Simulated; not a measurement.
# CH₄Si (quintet): one geometry, many settings

What do other methods and options give for CH₄Si (quintet) at this geometry, and how long do they take?

Computed with an electronic-structure code, Gaussian basis. Level: the settings change from run to run.

17 further runs of the same task are left out: 4 that didn't finish, 13 set aside as unsound or not needed. Runs told in other sessions of the task aren't counted.

## (1) The system

The geometry is a PBE0/def2-TZVP stationary point (not a proven minimum) of the parent state, kept for this charge and spin.

6 atoms, charge 0, spin multiplicity 5.

Atoms are counted from 1 here; the program's logs count them from 0.

Bond lengths: Si1–C2 1.885 Å, Si1–H3 1.491 Å, C2–H4 1.091 Å, C2–H5 1.093 Å, C2–H6 1.093 Å. Angles: C2–Si1–H3 119.0°, Si1–C2–H4 109.8°, Si1–C2–H5 110.6°, Si1–C2–H6 110.6°, H4–C2–H5 108.2°, H4–C2–H6 108.2°, H5–C2–H6 109.3°.

## (2) CASCI(6,6)/6-31G

in.yaml reads:

```yaml
crystal:
  periodic: [false, false, false]
  atoms:
    - {symbol: Si, position_ang: [0.000000, -0.086402, 0.646481]}
    - {symbol: C, position_ang: [0.000000, 0.079187, -1.230736]}
    - {symbol: H, position_ang: [0.000000, 1.148798, 1.480897]}
    - {symbol: H, position_ang: [0.000000, -0.911108, -1.689492]}
    - {symbol: H, position_ang: [0.890815, 0.613122, -1.569773]}
    - {symbol: H, position_ang: [-0.890815, 0.613122, -1.569773]}
basis:
  gaussian: {orbitals: 6-31G}
magnetization: {spin_polarized: false, initial_magnetization: 4}
correlation: {active_space: {window: {electrons: 6, orbitals: 6}, fixed_orbitals: true, states: [{multiplicity: 5, weights: [1, 0.5]}], root: 0}}
scf: {lower_state_search: light}
```

On the command line:

```
dft run in.yaml --threads 1 --pin off --events-out ev --progress --plain --max-ram 2393MiB
```

Log:

```text
Functional definition: HF
  name "HF"
  cite "Fock, Z. Phys. 61, 126 (1930) doi:10.1007/BF01340294"
  parent pbe
  exchange = exact_x
  correlation = 0
684 factors; integrals over basis functions are off by at most 2.3e-7 eV
mean field evaluation 1: about -8942.6117 eV, gradient 1.2e1 eV
mean field evaluation 2: about -8942.6137 eV, gradient 1.2e1 eV
mean field evaluation 4: about -8944.0845 eV, gradient 2.2e0 eV
mean field evaluation 8: about -8944.1474 eV, gradient 3.7e-2 eV
mean field evaluation 16: about -8943.9664 eV, gradient 1.8e0 eV
mean field -8944.14740602 eV, -328.6913546102 hartree, gradient 2.3e-6 eV, S^2 6.000000; 3 other end points of the search recorded, 0 dependent functions left out
reference -8944.14740602 eV, -328.6913546102 hartree; 14, 10 occupied and 16, 20 virtual orbitals, 684 factors
state -8944.14768711 eV, -328.6913649402 hartree
state -8942.08398303 eV, -328.6155252143 hartree
Total energy: -8944.14768711 eV, -328.6913649402 hartree
```

Wall time 0.42 s (1 thread of AMD EPYC 7B13, shared host).

From the report: 16 determinants; active occupations (of the averaged states) 2.00, 1.00, 1.00, 1.00, 0.67, 0.33.

## (3) CCSD on UHF/cc-pVDZ

Edit in.yaml of step 2 so:

```diff
@@ -10,5 +10,5 @@
 basis:
-  gaussian: {orbitals: 6-31G}
-magnetization: {spin_polarized: false, initial_magnetization: 4}
-correlation: {active_space: {window: {electrons: 6, orbitals: 6}, fixed_orbitals: true, states: [{multiplicity: 5, weights: [1, 0.5]}], root: 0}}
-scf: {lower_state_search: light}
+  gaussian: {orbitals: cc-pVDZ}
+magnetization: {spin_polarized: true, initial_magnetization: 4}
+correlation: {method: ccsd, electrons: valence}
+accuracy: high
```

Launched as before.

Log:

```text
Functional definition: HF
  name "HF"
  cite "Fock, Z. Phys. 61, 126 (1930) doi:10.1007/BF01340294"
  parent pbe
  exchange = exact_x
  correlation = 0
1185 factors; integrals over basis functions are off by at most 3.5e-9 eV
mean field evaluation 1: about -8943.7915 eV, gradient 1.3e1 eV
mean field evaluation 2: about -8943.8483 eV, gradient 1.3e1 eV
mean field evaluation 4: about -8945.7832 eV, gradient 2.5e0 eV
mean field evaluation 8: about -8945.9952 eV, gradient 3.4e-1 eV
mean field evaluation 16: about -8946.0168 eV, gradient 4.7e-7 eV
mean field evaluation 32: about -8946.0110 eV, gradient 1.3e-1 eV
mean field evaluation 64: about -8944.5059 eV, gradient 6.9e0 eV
mean field evaluation 96: about -8945.2941 eV, gradient 1.5e0 eV
mean field evaluation 128: about -8945.2728 eV, gradient 7.7e-2 eV
mean field evaluation 160: about -8943.1937 eV, gradient 8.3e-3 eV
mean field evaluation 192: about -8942.7330 eV, gradient 1.9e0 eV
mean field evaluation 224: about -8942.8706 eV, gradient 5.4e-1 eV
mean field evaluation 256: about -8942.2246 eV, gradient 5.0e-2 eV
mean field evaluation 288: about -8945.9060 eV, gradient 6.8e-1 eV
mean field evaluation 320: about -8942.2251 eV, gradient 5.7e-4 eV
mean field evaluation 352: about -8943.3351 eV, gradient 5.2e-1 eV
mean field evaluation 384: about -8943.1937 eV, gradient 8.6e-3 eV
mean field evaluation 416: about -8943.1646 eV, gradient 2.6e-1 eV
mean field evaluation 448: about -8943.1115 eV, gradient 2.9e-1 eV
mean field -8946.01683673 eV, -328.7600549217 hartree, gradient 4.0e-8 eV, S^2 6.010968; 13 other end points of the search recorded, 0 dependent functions left out
determinant -8946.01683673 eV, -328.7600549217 hartree, with singles and doubles -8952.59249493 eV, -329.0017059036 hartree
determinant -8945.27300404 eV, -328.7327195746 hartree, with singles and doubles -8951.76862249 eV, -328.9714291497 hartree
determinant -8943.33890751 eV, -328.6616428382 hartree, with singles and doubles -8949.85542010 eV, -328.9011202587 hartree
determinant -8943.19368615 eV, -328.6563060515 hartree, with singles and doubles -8949.74676183 eV, -328.8971271411 hartree
determinant -8943.17129770 eV, -328.6554832911 hartree, with singles and doubles -8949.73389382 eV, -328.8966542502 hartree
determinant -8942.92476474 eV, -328.6464233721 hartree, with singles and doubles -8949.41005879 eV, -328.8847535325 hartree
determinant -8942.84274199 eV, -328.6434090917 hartree, with singles and doubles -8949.41485495 eV, -328.8849297882 hartree
6 core orbitals not correlated: weight in the atoms' cores, before any rotation towards them, 1.000 or more for the frozen orbitals, at most 0.000 for the correlated occupied ones
reference -8946.01683673 eV, -328.7600549217 hartree; 8, 4 occupied and 38, 42 virtual orbitals, 1185 factors
second order -5.54401184 eV of doubles, -0.00000000 eV of singles
cycle   1  -6.57536434 eV  change    2.9e-4 eV  update   2.2e-3
cycle   2  -6.57541399 eV  change   -5.0e-5 eV  update   1.8e-3
cycle   3  -6.57474298 eV  change    6.7e-4 eV  update   1.2e-3
cycle   4  -6.57452033 eV  change    2.2e-4 eV  update   9.0e-4
cycle   5  -6.57557158 eV  change   -1.1e-3 eV  update   4.6e-4
cycle   6  -6.57577984 eV  change   -2.1e-4 eV  update   2.8e-4
cycle   7  -6.57542105 eV  change    3.6e-4 eV  update   1.6e-4
cycle   8  -6.57531990 eV  change    1.0e-4 eV  update   3.8e-5
cycle   9  -6.57532003 eV  change   -1.3e-7 eV  update   2.3e-5
cycle  10  -6.57532904 eV  change   -9.0e-6 eV  update   1.2e-5
cycle  11  -6.57532874 eV  change    3.0e-7 eV  update   6.8e-6
cycle  12  -6.57532662 eV  change    2.1e-6 eV  update   2.7e-6
cycle  13  -6.57532685 eV  change   -2.3e-7 eV  update   1.0e-6
cycle  14  -6.57532757 eV  change   -7.2e-7 eV  update   4.1e-7
cycle  15  -6.57532764 eV  change   -6.2e-8 eV  update   1.8e-7
cycle  16  -6.57532767 eV  change   -2.9e-8 eV  update   8.3e-8
cycle  17  -6.57532771 eV  change   -4.0e-8 eV  update   5.4e-8
cycle  18  -6.57532771 eV  change   -7.4e-9 eV  update   3.6e-8
cycle  19  -6.57532746 eV  change    2.5e-7 eV  update   9.4e-8
cycle  20  -6.57532744 eV  change    1.7e-8 eV  update   3.7e-8
cycle  21  -6.57532744 eV  change    7.7e-9 eV  update   1.5e-8
cycle  22  -6.57532744 eV  change   -6.1e-9 eV  update   8.3e-9
cycle  23  -6.57532744 eV  change   -2.2e-9 eV  update   5.4e-9
cycle  24  -6.57532745 eV  change   -3.0e-9 eV  update   3.7e-9
cycle  25  -6.57532745 eV  change   6.2e-10 eV  update   1.9e-9
cycle  26  -6.57532745 eV  change   8.5e-10 eV  update  9.3e-10
Total energy: -8952.59216417 eV, -329.0016937484 hartree
```

Run time: 14 s. Hardware: 1 thread of AMD EPYC 7B13, shared host.

From the report: ⟨S²⟩ of the determinant 6.011 (pure quintet: 6.00); correlation -6.5753 eV; T1 0.029; largest double amplitude 0.08.

## (4) CCSDTQ on UHF/STO-3G

Edit in.yaml of step 3 so:

```diff
@@ -10,5 +10,4 @@
 basis:
-  gaussian: {orbitals: cc-pVDZ}
+  gaussian: {orbitals: STO-3G}
 magnetization: {spin_polarized: true, initial_magnetization: 4}
-correlation: {method: ccsd, electrons: valence}
-accuracy: high
+correlation: {method: ccsdtq, electrons: outside_noble_gas}
```

The command is unchanged.

Log:

```text
Functional definition: HF
  name "HF"
  cite "Fock, Z. Phys. 61, 126 (1930) doi:10.1007/BF01340294"
  parent pbe
  exchange = exact_x
  correlation = 0
302 factors; integrals over basis functions are off by at most 3.7e-8 eV
mean field evaluation 1: about -8837.3243 eV, gradient 8.4e0 eV
mean field evaluation 2: about -8837.4186 eV, gradient 8.3e0 eV
mean field evaluation 4: about -8838.4161 eV, gradient 1.1e0 eV
mean field evaluation 8: about -8838.4471 eV, gradient 6.4e-2 eV
mean field evaluation 16: about -8838.4549 eV, gradient 1.6e-2 eV
mean field evaluation 32: about -8838.3589 eV, gradient 6.5e-2 eV
mean field evaluation 64: about -8835.7723 eV, gradient 1.4e-2 eV
mean field evaluation 96: about -8835.6824 eV, gradient 6.3e-2 eV
mean field -8838.45491772 eV, -324.8072273063 hartree, gradient 1.2e-6 eV, S^2 6.010303; 5 other end points of the search recorded, 0 dependent functions left out
determinant -8838.45491772 eV, -324.8072273063 hartree, with singles and doubles -8841.16351094 eV, -324.9067662711 hartree
determinant -8838.44598656 eV, -324.8068990924 hartree, with singles and doubles -8841.16931401 eV, -324.9069795299 hartree
determinant -8838.44017078 eV, -324.8066853663 hartree, with singles and doubles -8841.19776587 eV, -324.9080251168 hartree
determinant -8835.77234594 eV, -324.7086446117 hartree, with singles and doubles -8839.36865441 eV, -324.8408065101 hartree
determinant -8838.45491772 eV, -324.8072273063 hartree, with singles and doubles -8841.19603459 eV, -324.9079614934 hartree
determinant -8838.44598656 eV, -324.8068990924 hartree, with singles and doubles -8841.20441882 eV, -324.9082696082 hartree
determinant -8838.44017078 eV, -324.8066853663 hartree, with singles and doubles -8841.20361775 eV, -324.9082401691 hartree
6 core orbitals not correlated: weight in the atoms' cores, before any rotation towards them, 0.999 or more for the frozen orbitals, at most 0.000 for the correlated occupied ones
reference -8838.44017078 eV, -324.8066853661 hartree; 8, 4 occupied and 4, 8 virtual orbitals, 302 factors
second order -1.71589146 eV of doubles, -0.00000000 eV of singles
cycle   1  -2.21797143 eV  change   -5.0e-1 eV  update   7.6e-2
cycle   2  -2.68509990 eV  change   -4.7e-1 eV  update   4.8e-2
cycle   3  -2.77793892 eV  change   -9.3e-2 eV  update   2.2e-2
cycle   4  -2.79655500 eV  change   -1.9e-2 eV  update   8.0e-3
cycle   5  -2.79937077 eV  change   -2.8e-3 eV  update   4.2e-3
cycle   6  -2.79917444 eV  change    2.0e-4 eV  update   3.0e-3
cycle   7  -2.80247749 eV  change   -3.3e-3 eV  update   2.2e-3
cycle   8  -2.80522565 eV  change   -2.7e-3 eV  update   1.4e-3
cycle   9  -2.80454474 eV  change    6.8e-4 eV  update   6.4e-4
cycle  10  -2.80513649 eV  change   -5.9e-4 eV  update   3.5e-4
cycle  11  -2.80514824 eV  change   -1.2e-5 eV  update   2.1e-4
cycle  12  -2.80518711 eV  change   -3.9e-5 eV  update   1.4e-4
cycle  13  -2.80498650 eV  change    2.0e-4 eV  update   9.4e-5
cycle  14  -2.80493422 eV  change    5.2e-5 eV  update   3.9e-5
cycle  15  -2.80495978 eV  change   -2.6e-5 eV  update   1.8e-5
cycle  16  -2.80498241 eV  change   -2.3e-5 eV  update   7.0e-6
cycle  17  -2.80498652 eV  change   -4.1e-6 eV  update   3.6e-6
cycle  18  -2.80498426 eV  change    2.3e-6 eV  update   2.5e-6
cycle  19  -2.80498058 eV  change    3.7e-6 eV  update   1.7e-6
cycle  20  -2.80498020 eV  change    3.8e-7 eV  update   1.1e-6
Total energy: -8841.24515098 eV, -324.9097664872 hartree
```

It took 44 s on 1 thread of AMD EPYC 7B13, shared host; peak memory 0.43 GiB.

From the report: ⟨S²⟩ of the determinant 6.003 (pure quintet: 6.00); correlation -2.8050 eV; T1 0.020; largest double amplitude 0.25.

## (5) CCSDT(Q)/B on ROHF/6-31G

Edit in.yaml of step 4 so:

```diff
@@ -10,4 +10,6 @@
 basis:
-  gaussian: {orbitals: STO-3G}
-magnetization: {spin_polarized: true, initial_magnetization: 4}
-correlation: {method: ccsdtq, electrons: outside_noble_gas}
+  gaussian: {orbitals: 6-31G}
+magnetization: {spin_polarized: false, initial_magnetization: 4}
+correlation: {method: ccsdt_q_b, electrons: valence, diis_vectors: 12}
+accuracy: high
+output: {forces: true}
```

The command is unchanged.

Log:

```text
Functional definition: HF
  name "HF"
  cite "Fock, Z. Phys. 61, 126 (1930) doi:10.1007/BF01340294"
  parent pbe
  exchange = exact_x
  correlation = 0
736 factors; integrals over basis functions are off by at most 3.9e-9 eV
mean field evaluation 1: about -8942.6112 eV, gradient 1.2e1 eV
mean field evaluation 2: about -8942.6136 eV, gradient 1.2e1 eV
mean field evaluation 4: about -8944.0845 eV, gradient 2.2e0 eV
mean field evaluation 8: about -8944.1474 eV, gradient 3.7e-2 eV
mean field evaluation 16: about -8944.1474 eV, gradient 2.2e-8 eV
mean field evaluation 32: about -8943.8218 eV, gradient 4.4e0 eV
mean field evaluation 64: about -8941.3303 eV, gradient 2.6e0 eV
mean field evaluation 96: about -8940.1448 eV, gradient 3.1e-3 eV
mean field evaluation 128: about -8940.4248 eV, gradient 7.9e0 eV
mean field evaluation 160: about -8940.4609 eV, gradient 1.0e-2 eV
mean field -8944.14740615 eV, -328.6913546152 hartree, gradient 2.2e-8 eV, S^2 6.000000; 5 other end points of the search recorded, 0 dependent functions left out
determinant -8944.14740615 eV, -328.6913546152 hartree, with singles and doubles -8948.15259086 eV, -328.8385424384 hartree
determinant -8941.20730203 eV, -328.5833077818 hartree, with singles and doubles -8945.30986977 eV, -328.7340743652 hartree
determinant -8940.92891182 eV, -328.5730771302 hartree, with singles and doubles -8945.06914249 eV, -328.7252278008 hartree
6 core orbitals not correlated: weight in the atoms' cores, before any rotation towards them, 1.000 or more for the frozen orbitals, at most 0.000 for the correlated occupied ones
reference -8944.14740615 eV, -328.6913546152 hartree; 8, 4 occupied and 16, 20 virtual orbitals, 736 factors
second order -3.12853456 eV of doubles, -0.05145515 eV of singles
cycle   1  -3.68492632 eV  change   -5.0e-1 eV  update   7.4e-2
cycle   2  -4.02279016 eV  change   -3.4e-1 eV  update   3.7e-2
cycle   3  -4.09665649 eV  change   -7.4e-2 eV  update   2.1e-2
cycle   4  -4.09682377 eV  change   -1.7e-4 eV  update   1.2e-2
cycle   5  -4.10395723 eV  change   -7.1e-3 eV  update   8.0e-3
cycle   6  -4.10700137 eV  change   -3.0e-3 eV  update   6.3e-3
cycle   7  -4.10965475 eV  change   -2.7e-3 eV  update   4.7e-3
cycle   8  -4.11569186 eV  change   -6.0e-3 eV  update   3.0e-3
cycle   9  -4.11609278 eV  change   -4.0e-4 eV  update   1.4e-3
cycle  10  -4.11602905 eV  change    6.4e-5 eV  update   5.0e-4
cycle  11  -4.11640995 eV  change   -3.8e-4 eV  update   2.7e-4
cycle  12  -4.11645134 eV  change   -4.1e-5 eV  update   1.5e-4
cycle  13  -4.11638205 eV  change    6.9e-5 eV  update   9.7e-5
cycle  14  -4.11642893 eV  change   -4.7e-5 eV  update   5.5e-5
cycle  15  -4.11639726 eV  change    3.2e-5 eV  update   2.9e-5
cycle  16  -4.11640411 eV  change   -6.9e-6 eV  update   1.5e-5
cycle  17  -4.11640479 eV  change   -6.7e-7 eV  update   7.7e-6
cycle  18  -4.11640519 eV  change   -4.0e-7 eV  update   3.6e-6
cycle  19  -4.11640461 eV  change    5.7e-7 eV  update   1.6e-6
cycle  20  -4.11640429 eV  change    3.3e-7 eV  update   6.5e-7
cycle  21  -4.11640444 eV  change   -1.5e-7 eV  update   2.7e-7
cycle  22  -4.11640464 eV  change   -2.0e-7 eV  update   1.4e-7
cycle  23  -4.11640463 eV  change    1.1e-8 eV  update   7.6e-8
cycle  24  -4.11640462 eV  change    9.7e-9 eV  update   4.8e-8
cycle  25  -4.11640463 eV  change   -7.1e-9 eV  update   3.2e-8
cycle  26  -4.11640464 eV  change   -1.3e-8 eV  update   3.1e-8
cycle  27  -4.11640466 eV  change   -2.5e-8 eV  update   1.8e-8
cycle  28  -4.11640467 eV  change   -1.1e-8 eV  update   1.0e-8
cycle  29  -4.11640467 eV  change    1.1e-9 eV  update   6.3e-9
cycle  30  -4.11640467 eV  change    3.7e-9 eV  update   3.5e-9
cycle  31  -4.11640467 eV  change    1.4e-9 eV  update   1.8e-9
cycle  32  -4.11640467 eV  change   3.8e-10 eV  update  7.2e-10
perturbative correction -0.00453479 eV, -0.0001666504 hartree
the calculation of the forces begins
Total energy: -8948.26834561 eV, -328.8427963469 hartree
Atom 0 at     0.000000    -0.086402     0.646481 Å, force     0.000000    -1.602331     4.127573 eV/Å
Atom 1 at     0.000000     0.079187    -1.230736 Å, force    -0.000000     0.580928    -8.200015 eV/Å
Atom 2 at     0.000000     1.148798     1.480897 Å, force     0.000000     1.897617     2.711425 eV/Å
Atom 3 at     0.000000    -0.911108    -1.689492 Å, force    -0.000000    -1.488577     0.216755 eV/Å
Atom 4 at     0.890815     0.613122    -1.569773 Å, force     0.451563     0.306181     0.572131 eV/Å
Atom 5 at    -0.890815     0.613122    -1.569773 Å, force    -0.451563     0.306181     0.572131 eV/Å
Dipole moment:    -0.000000    -0.025489    -0.361523 e Å
```

Run time: 65 s. Hardware: 1 thread of AMD EPYC 7B13, shared host; peak memory 0.88 GiB.

From the report: correlation -4.1209 eV; T1 0.031; largest double amplitude 0.11.

## (6) All runs side by side

Where basis and cores are those of an earlier UCCSDT(Q)/cc-pVDZ run (-8952.8414 eV), and the records show the same count of frozen orbitals and kind of state, the miss against it is given; a blank cell means that this couldn't be shown.

```csv
level,correlated,functions,energy (eV),from UCCSDT(Q) (meV),time
"CASCI(6,6)/6-31G (lowest root of an average)",,30,-8944.1477,,0.42 s
CCSD on UHF/cc-pVDZ,valence,52,-8952.5922,249.2,14 s
CCSDTQ on UHF/STO-3G,outside noble gas,18,-8841.2452,,44 s
CCSDT(Q)/B on ROHF/6-31G,valence,30,-8948.2683,,65 s
```

## (7) Summary of results

| quantity | value |
| --- | --- |
| runs | 4 |
| quickest | CASCI(6,6)/6-31G (lowest root of an average), 0.42 s |
| slowest | CCSDT(Q)/B on ROHF/6-31G, 65 s |

In words: Total energies in different bases, with other cores or another treatment of relativity can't be set against each other. CCSDT(Q)/B on ROHF/6-31G took 155 times as long as CASCI(6,6)/6-31G (lowest root of an average); the jobs differ in more than the method.
